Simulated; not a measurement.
PbCl2 (Pnma, No. 62), treated with r²SCAN-D4 (PAW).

Run with plane-wave cutoff 500 eV, 6×10×6 k mesh (along the axes of the cell as run), gaussian smearing 0.02 eV, scalar-relativistic PAW data made under PBE.

Cell (relaxed at this level):

PbCl2 has the orthorhombic space group Pnma (No. 62), Pearson symbol oP12. Lattice parameters: a = 7.629 Å, b = 4.539 Å, c = 9.111 Å, α = 90.00°, β = 90.00°, γ = 90.00°. Pb on 4c is coordinated by 3 Cl at 2.841–2.893 Å and 4 Cl at 3.060–3.101 Å. Cl1 on 4c sees 1 Pb at 2.841 Å and 2 Pb at 3.060 Å (trigonal pyramidal). Cl2 on 4c is surrounded by 2 Pb at 2.893 Å and 2 Pb at 3.091–3.101 Å (tetrahedral). (Neighbours: up to the widest gap in distance over summed covalent radii, below 1.35, at either atom; cation-cation and far metal-metal contacts left out.)

Give the computed band gap.


- band gap: 4.32 eV (on the SCF k mesh)

Measured, for comparison: band gap 4.86 eV (temperature not stated, not corrected to a static lattice; as tabulated in Jishi et al. (2016), arXiv:1606.03425).

Spin–orbit coupling is not included; with these elements it can move the gap by several tenths of an eV or more.

Static lattice: no zero-point or thermal effects.
